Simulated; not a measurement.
Results of PBEsol (PAW) for fcc Au.

Settings: plane-wave cutoff 520 eV, 24×24×24 k mesh, Fermi–Dirac smearing 0.05 eV, scalar-relativistic PAW data made under PBE.

Pressure at four volumes; x = ln(V/17.015 Å³). One pressure is withheld.

```
V (Å³/atom)        x  P (GPa)
-----------  -------  -------
15.994       -0.0619        ?
16.335       -0.0408     8.00
17.015        0.0000    -0.01
18.036        0.0583    -8.58
```

Problem. Pass a parabola P(x) through the three rows shown, estimate the bulk modulus and its pressure derivative near zero pressure, and predict the withheld pressure.

Solution. Slopes between the rows: (-0.01 − (8.00))/(0.0000 − (-0.0408)) = -196.32 and (-8.58 − (-0.01))/(0.0583 − (0.0000)) = -147.00 GPa. Their difference over the span 0.0991 is c = 49.32/0.0991 = 497.7 GPa, so P(x) = 8.00 + (-196.32)(x − (-0.0408)) + 497.7 (x − (-0.0408))(x − (0.0000)). At the middle row B = −dP/dx = −[-196.32 + 497.7 × 0.0408] = 176.0 GPa, and B′ = dB/dP = 2c/B = 5.7. At x = -0.0619 the parabola gives 12.79 GPa; the run gives 12.90 GPa. The Birch–Murnaghan fit to the energies at all volumes has B0 = 174 GPa and B′ = 5.8.

Measured, for comparison: bulk modulus 182 GPa (0 K value with the zero-point phonon effect removed, sources range from 175 to 182; as tabulated in Mejia-Rodriguez and Trickey (2018), arXiv:1807.09216). Computed less measured: bulk modulus -4.4 % (-0.6 % to -4.4 % over the range).

Spin–orbit coupling is not included; it can shift volumes and moduli of such heavy elements.
